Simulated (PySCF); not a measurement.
## Working out the ionisation energy of P

P [Ne] 3s2 3p3 (4S) → P⁺ [Ne] 3s2 3p2 (3P). All numbers are calculated (PySCF 2.14, the non-relativistic Hamiltonian (point nucleus), in aug-cc-pwCVDZ). Frozen: [Ne]. Energies in hartree (1 hartree = 27.21139 eV):

```
            part    P (lower)   P⁺ (upper)
             UHF  -340.710168  -340.345020
CCSD correlation    -0.087875    -0.073505
             (T)    -0.001718    -0.001166
```

Question: What does Hartree-Fock give?

Answer: (-340.345020) − (-340.710168) = 0.365148 hartree = 9.936 eV.

Question: What do CCSD and CCSD(T) give?

Answer: The CCSD correlation energies differ by 0.014370 hartree = 0.391 eV and the triples by 0.000552 hartree = 0.015 eV, so CCSD gives 10.327 eV and CCSD(T) 10.342 eV.

Measured between the centres of the two terms (NIST): 10.526 eV, so CCSD(T) (valence) is off by -0.184 eV.

A double-zeta basis recovers only part of the correlation energy.

What remains against the reference includes basis incompleteness, the frozen core and higher excitations.
